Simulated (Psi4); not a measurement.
# C2H3F3 (SMILES CC(F)(F)F) at PBE/cc-pVDZ

Aim: the energy change on altering one bond length of C2H3F3 at PBE/cc-pVDZ, from 2 runs. 

Program for the calculation: Psi4 1.11.

6 further runs of the same task are left out: 4 that didn't finish, 2 set aside as unsound or not needed.

**What was measured.**

From NIST CCCBDB, for the gas: dipole moment 2.32 D.

The runs below are set against these values where they give the same quantity.

### Step 1. Starting point

C2H3F3: 8 atoms, total charge 0, spin state singlet. As SMILES, `CC(F)(F)F`. The coordinates come from a PBE0-D4/def2-TZVP relaxation.

Bond lengths: C1–C2 1.497 Å, C2–F3 1.341 Å, C2–F4 1.341 Å, C2–F5 1.341 Å, C1–H6 1.089 Å, C1–H7 1.089 Å, C1–H8 1.089 Å. Some angles: C1–C2–F3 111.8°, C1–C2–F4 111.8°, C1–C2–F5 111.8°, F3–C2–F4 107.1°, F3–C2–F5 107.1°, F4–C2–F5 107.1°, C2–C1–H6 109.3°, C2–C1–H7 109.3°, C2–C1–H8 109.3°, H6–C1–H7 109.7°.

### Step 2. Energy and forces at PBE/cc-pVDZ

The input, job.dat:

```
memory 1.6 GB

molecule system {
  C     -1.16293746    -0.26739625     0.89100587
  C      1.05371129     0.20768090    -0.80067696
  F      3.19892838    -0.72187538     0.17744528
  F      0.74681976    -0.86587251    -3.07590721
  F      1.42523144     2.68397801    -1.19033849
  H     -0.83450306     0.63457003     2.71156802
  H     -1.39461788    -2.29526135     1.15500061
  H     -2.85839974     0.51608420     0.02645617
  units au
  symmetry c1
}

set {
  puream true
  e_convergence 1e-09
  d_convergence 1e-08
  scf_type pk
  dft_radial_points 99
  dft_spherical_points 590
}

e_tot = gradient('pbe/cc-pVDZ')
```

Started as:

```
psi4 -i job.dat -o job.out -n 1
```

job.out:

```text
Psi4 1.11 release

gradient() will perform analytic gradient computation.

   => Loading Basis Set <=

    Name: CC-PVDZ
    Role: ORBITAL
    Keyword: BASIS

         ---------------------------------------------------------
                                   SCF
                              RKS Reference
                        1 Threads,   1525 MiB Core
         ---------------------------------------------------------

  ==> Geometry <==

    Molecular point group: c1
    Full point group: C1

    Geometry (in Bohr), charge = 0, multiplicity = 1:

       Center              X                  Y                   Z               Mass
    ------------   -----------------  -----------------  -----------------  -----------------
         C           -2.300803295185    -0.493018371614     1.755971138448    12.000000000000
         C           -0.084154545185    -0.017941221614     0.064288308448    12.000000000000
         F            2.061062544815    -0.947497501614     1.042410548448    18.998403162730
         F           -0.391046075185    -1.091494631614    -2.210941941552    18.998403162730
         F            0.287365604815     2.458355888386    -0.325373221552    18.998403162730
         H           -1.972368895185     0.408947908386     3.576533288448     1.007825032230
         H           -2.532483715185    -2.520883471614     2.019965878448     1.007825032230
         H           -3.996265575185     0.290462078386     0.891421438448     1.007825032230

  Running in c1 symmetry.

  Rotational constants: A =      0.18404  B =      0.17390  C =      0.17389 [cm^-1]
  Rotational constants: A =   5517.24746  B =   5213.41966  C =   5213.21672 [MHz]
  Nuclear repulsion =  202.116393240640150

  Charge       = 0
  Multiplicity = 1
  Electrons    = 42
  Nalpha       = 21
  Nbeta        = 21

  ==> Algorithm <==

  SCF Algorithm Type is PK.
  DIIS enabled.
  MOM disabled.
  Fractional occupation disabled.
  Guess Type is SAD.
  Energy threshold   = 1.00e-09
  Density threshold  = 1.00e-08
  Integral threshold = 1.00e-12

  ==> Primary Basis <==

  Basis Set: CC-PVDZ
    Blend: CC-PVDZ
    Number of shells: 39
    Number of basis functions: 85
    Number of Cartesian functions: 90
    Spherical Harmonics?: true
    Max angular momentum: 2

  ==> DFT Potential <==

   => LibXC <=

    Version 7.1.2

   => Composite Functional: PBE <=

    PBE GGA Exchange-Correlation Functional

    Deriv               =              1
    GGA                 =           TRUE
    Meta                =          FALSE

    Exchange Hybrid     =          FALSE
    MP2 Hybrid          =          FALSE

   => Exchange Functionals <=

    1.0000     XC_GGA_X_PBE

   => Correlation Functionals <=

    1.0000     XC_GGA_C_PBE

   => LibXC Density Thresholds  <==

    XC_GGA_C_PBE:  1.00E-12
    XC_GGA_X_PBE:  1.00E-15

   => Molecular Quadrature <=

    Radial Scheme          =       TREUTLER
    Pruning Scheme         =           NONE
    Nuclear Scheme         =       TREUTLER

    Blocking Scheme        =         OCTREE
    BS radius alpha        =              1
    Pruning alpha          =              1
    Radial Points          =             99
    Spherical Points       =            590
    Total Points           =         443062
    Total Blocks           =           3186
    Max Points             =            256
    Max Functions          =             85
    Weights Tolerance      =       1.00E-15

  ==> Integral Setup <==

  Using in-core PK algorithm.
   Calculation information:
      Number of atoms:                   8
      Number of AO shells:              39
      Number of primitives:            125
      Number of atomic orbitals:        90
      Number of basis functions:        85

      Integral cutoff                 1.00e-12
      Number of threads:                 1

  Performing in-core PK
  Using 13362680 doubles for integral storage.
  We computed 302142 shell quartets total.
  Whereas there are 304590 unique shell quartets.

  ==> DiskJK: Disk-Based J/K Matrices <==

    J tasked:                  Yes
    K tasked:                   No
    wK tasked:                  No
    Memory [MiB]:              398
    Schwarz Cutoff:          1E-12

  Cached 50.0% of DFT collocation blocks in 0.447 [GiB].

  Minimum eigenvalue in the overlap matrix is 4.9034223085E-03.
  Reciprocal condition number of the overlap matrix is 9.7009948248E-04.
    Using symmetric orthogonalization.

  ==> Pre-Iterations <==

  SCF Guess: Superposition of Atomic Densities via on-the-fly atomic UHF (no occupation information).

   -------------------------
    Irrep   Nso     Nmo
   -------------------------
     A         85      85
   -------------------------
    Total      85      85
   -------------------------

  ==> Iterations <==

                        Total Energy        Delta E     RMS |[F,P]|

   @RKS iter SAD:  -376.92621627646201   -3.76926e+02   0.00000e+00
   @RKS iter   1:  -376.95219873237215   -2.59825e-02   8.54032e-03 DIIS/ADIIS
   @RKS iter   2:  -376.78826209841606    1.63937e-01   1.02903e-02 DIIS/ADIIS
   @RKS iter   3:  -377.19237607681146   -4.04114e-01   6.21149e-04 DIIS/ADIIS
   @RKS iter   4:  -377.19315016272094   -7.74086e-04   4.07865e-04 DIIS/ADIIS
   @RKS iter   5:  -377.19363825425449   -4.88092e-04   1.16154e-04 DIIS/ADIIS
   @RKS iter   6:  -377.19366824910509   -2.99949e-05   2.63711e-05 DIIS
   @RKS iter   7:  -377.19367007374319   -1.82464e-06   2.76520e-06 DIIS
   @RKS iter   8:  -377.19367009825561   -2.45124e-08   4.62498e-07 DIIS
   @RKS iter   9:  -377.19367009896519   -7.09576e-10   7.20253e-08 DIIS
   @RKS iter  10:  -377.19367009896803   -2.84217e-12   7.08340e-08 DIIS
   @RKS iter  11:  -377.19367009897923   -1.11982e-11   2.19878e-09 DIIS
  Energy and wave function converged.

  ==> Post-Iterations <==

   Electrons on quadrature grid:
      Ntotal   =   41.9999999617 ; deviation = -3.825e-08

    Orbital Energies [Eh]
    ---------------------

    Doubly Occupied:

       1A    -24.288585     2A    -24.288547     3A    -24.288520
       4A    -10.114991     5A     -9.914642     6A     -1.199828
       7A     -1.110150     8A     -1.110099     9A     -0.712044
      10A     -0.593911    11A     -0.518959    12A     -0.518943
      13A     -0.478463    14A     -0.393115    15A     -0.393108
      16A     -0.381721    17A     -0.381718    18A     -0.336757
      19A     -0.336738    20A     -0.326240    21A     -0.318657

    Virtual:

      22A      0.050483    23A      0.081036    24A      0.081054
      25A      0.154896    26A      0.154936    27A      0.169936
      28A      0.182917    29A      0.395559    30A      0.403965
      31A      0.403983    32A      0.465834    33A      0.465854
      34A      0.465898    35A      0.584626    36A      0.584635
      37A      0.597568    38A      0.758122    39A      0.865078
      40A      0.865089    41A      0.998534    42A      0.998577
      43A      1.035442    44A      1.189896    45A      1.189918
      46A      1.201029    47A      1.207728    48A      1.207737
      49A      1.257718    50A      1.296649    51A      1.332131
      52A      1.353938    53A      1.353963    54A      1.524137
      55A      1.524166    56A      1.618392    57A      1.641481
      58A      1.679509    59A      1.679540    60A      1.764205
      61A      1.764278    62A      1.935477    63A      2.154331
      64A      2.154377    65A      2.264890    66A      2.264920
      67A      2.326107    68A      2.397522    69A      2.397542
      70A      2.616478    71A      3.397180    72A      3.436941
      73A      3.437176    74A      3.437199    75A      3.444684
      76A      3.444700    77A      3.464964    78A      3.551539
      79A      3.551565    80A      3.767739    81A      3.911724
      82A      3.939653    83A      3.939655    84A      3.995432
      85A      3.995447

    Final Occupation by Irrep:
              A
    DOCC [    21 ]
    NA   [    21 ]
    NB   [    21 ]

  @RKS Final Energy:  -377.19367009897923

   => Energetics <=

    Nuclear Repulsion Energy =            202.1163932406401500
    One-Electron Energy =                -923.9187720923251845
    Two-Electron Energy =                 387.6360308343757310
    DFT Exchange-Correlation Energy =     -43.0273220816699151
    Empirical Dispersion Energy =           0.0000000000000000
    VV10 Nonlocal Energy =                  0.0000000000000000
    Total Energy =                       -377.1936700989792257

Computation Completed

Properties will be evaluated at   0.000000,   0.000000,   0.000000 [a0]

Properties computed using the SCF density matrix

 Multipole Moments:

 ------------------------------------------------------------------------------------
     Multipole            Electronic (a.u.)      Nuclear  (a.u.)        Total (a.u.)
 ------------------------------------------------------------------------------------

 L = 1.  Multiply by 2.5417464519 to convert [e a0] to [Debye]
 Dipole X            :          4.5970511           -5.1944266           -0.5973754
 Dipole Y            :          0.9851824           -1.1129572           -0.1277748
 Dipole Z            :         -3.5082989            3.9643358            0.4560369
 Magnitude           :                                                    0.7623342

 ------------------------------------------------------------------------------------

	total time  =         17 seconds =       0.28 minutes

         ------------------------------------------------------------
                                   SCF GRAD
         ------------------------------------------------------------

  ==> Geometry <==

    Molecular point group: c1
    Full point group: C1

    Geometry (in Bohr), charge = 0, multiplicity = 1:

       Center              X                  Y                   Z               Mass
    ------------   -----------------  -----------------  -----------------  -----------------
         C           -2.300803295185    -0.493018371614     1.755971138448    12.000000000000
         C           -0.084154545185    -0.017941221614     0.064288308448    12.000000000000
         F            2.061062544815    -0.947497501614     1.042410548448    18.998403162730
         F           -0.391046075185    -1.091494631614    -2.210941941552    18.998403162730
         F            0.287365604815     2.458355888386    -0.325373221552    18.998403162730
         H           -1.972368895185     0.408947908386     3.576533288448     1.007825032230
         H           -2.532483715185    -2.520883471614     2.019965878448     1.007825032230
         H           -3.996265575185     0.290462078386     0.891421438448     1.007825032230

  Nuclear repulsion =  202.116393240640150

  ==> Basis Set <==

  Basis Set: CC-PVDZ
    Blend: CC-PVDZ
    Number of shells: 39
    Number of basis functions: 85
    Number of Cartesian functions: 90
    Spherical Harmonics?: true
    Max angular momentum: 2

  ==> DirectJKGrad: Integral-Direct SCF Gradients <==

    Gradient:                    1
    J tasked:                  Yes
    K tasked:                   No
    wK tasked:                  No
    Integrals threads:           1
    Schwarz Cutoff:          1E-12

  ==> DFT Potential <==

   => LibXC <=

    Version 7.1.2

   => Composite Functional: PBE <=

    PBE GGA Exchange-Correlation Functional

    Deriv               =              1
    GGA                 =           TRUE
    Meta                =          FALSE

    Exchange Hybrid     =          FALSE
    MP2 Hybrid          =          FALSE

   => Exchange Functionals <=

    1.0000     XC_GGA_X_PBE

   => Correlation Functionals <=

    1.0000     XC_GGA_C_PBE

   => LibXC Density Thresholds  <==

    XC_GGA_C_PBE:  1.00E-12
    XC_GGA_X_PBE:  1.00E-15

   => Molecular Quadrature <=

    Radial Scheme          =       TREUTLER
    Pruning Scheme         =           NONE
    Nuclear Scheme         =       TREUTLER

    Blocking Scheme        =         OCTREE
    BS radius alpha        =              1
    Pruning alpha          =              1
    Radial Points          =             99
    Spherical Points       =            590
    Total Points           =         443062
    Total Blocks           =           3186
    Max Points             =            256
    Max Functions          =             85
    Weights Tolerance      =       1.00E-15

  -Total Gradient:
     Atom            X                  Y                   Z
    ------   -----------------  -----------------  -----------------
       1       -0.002804315156    -0.000630183420     0.002143612337
       2        0.008319409345     0.001850645739    -0.006306312100
       3       -0.017311572551     0.008163821021    -0.009160203991
       4        0.003660970530     0.009395284071     0.018624549109
       5       -0.002148912128    -0.020986513100     0.002546154594
       6       -0.000970969227    -0.004453187362    -0.009845355942
       7        0.001889555950     0.010533830135    -0.001894142707
       8        0.009368144318    -0.003851004400     0.003880611129

	total time  =          8 seconds =       0.13 minutes

    Psi4 run time: 0:00:24.35
```

Run time: 26 s. Hardware: 1 thread of Intel Xeon Platinum 8488C (Sapphire Rapids), shared host; peak memory 0.82 GiB.

(Part 1 of 2 ends here.)
